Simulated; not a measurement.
In plane-wave PAW PBE, MgB₂ in the hexagonal phase (P6/mmm; Mg on 1a, B on 2d) relaxes to a = 3.072 Å, c = 3.536 Å. Its formation energy from the elements is -0.13 eV/atom, with no fitted shifts.

Electronic character: metallic (no gap).

Measured, for comparison: a (Å) 3.083 [room temperature; 300 K; as given in I. Loa, K. Kunc, K. Syassen et al., Physical review. B, Condensed matter (2002), arXiv:cond-mat/0206051] against 3.072; c (Å) 3.521 [room temperature; 300 K; as given in I. Loa, K. Kunc, K. Syassen et al., Physical review. B, Condensed matter (2002), arXiv:cond-mat/0206051] against 3.536; ΔH_f (eV/atom) -0.32 [room temperature; 298 K; as given in Amanda Wang, Ryan Kingsbury, Matthew McDermott et al., Scientific Reports (2021), doi:10.1038/s41598-021-94550-5] against -0.13. The calculation is for a static lattice.

The cell was relaxed with PBE under the symmetry of its start. The references are the lowest solids computed at this level, not always the standard phases.

Potentials: the later of the program's two PAW sets.
